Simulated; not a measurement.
CH₃FOS, singlet: at a first-order saddle point.

in.yaml

```yaml
crystal:
  periodic: [false, false, false]
  atoms:
    - {symbol: H, position_ang: [-0.961676, 0.628620, 0.178109]}
    - {symbol: O, position_ang: [-0.481411, 0.583211, -0.883626]}
    - {symbol: C, position_ang: [0.532269, -0.152523, -0.806420]}
    - {symbol: H, position_ang: [1.103175, -0.301085, -1.725838]}
    - {symbol: S, position_ang: [1.076245, -0.921280, 0.589632]}
    - {symbol: H, position_ang: [-0.113831, -0.282926, 1.315606]}
    - {symbol: F, position_ang: [-1.154671, 0.445982, 1.332537]}
basis:
  gaussian: {orbitals: "def2-QZVPP.json"}
correlation: {method: mp2}
```

The basis file named in the input lies beside it (Basis Set Exchange, JSON).

Launched with

```bash
dft run in.yaml --threads 2 --pin off --events-out ev --progress --plain --max-ram 4352MiB
```

Output of the program:

```
Functional definition: HF
  name "HF"
  cite "Fock, Z. Phys. 61, 126 (1930) doi:10.1007/BF01340294"
  parent pbe
  exchange = exact_x
  correlation = 0
2046 factors; integrals over basis functions are off by at most 7.5e-4 eV
mean field evaluation 1: about -16637.7169 eV, gradient 3.8e1 eV
mean field evaluation 2: about -16637.8345 eV, gradient 3.8e1 eV
mean field evaluation 4: about -16640.4848 eV, gradient 3.2e0 eV
mean field evaluation 8: about -16640.5370 eV, gradient 4.7e-1 eV
mean field evaluation 16: about -16640.5391 eV, gradient 1.9e-6 eV
mean field -16640.53909789 eV, -611.5285324849 hartree, gradient 1.9e-6 eV, S^2 0.000000; 0 other end points of the search recorded, 0 dependent functions left out
8 core orbitals not correlated: weight in the atoms' cores, before any rotation towards them, 1.000 or more for the frozen orbitals, at most 0.000 for the correlated occupied ones
reference -16640.53909789 eV, -611.5285324849 hartree; 13, 13 occupied and 310, 310 virtual orbitals, 2046 factors
second order -25.49141218 eV of doubles, -0.00000000 eV of singles
Total energy: -16666.03051007 eV, -612.4653246037 hartree
```

The lines “mean field evaluation” count trial sets of orbitals through the whole run, from several starts and some on an approximate energy, so they need not fall steadily or lie above the final value.

Hardware: 2 CPU threads of an AMD EPYC 9R45, shared host. Wall time 6 s; peak host memory 1.3 GiB.
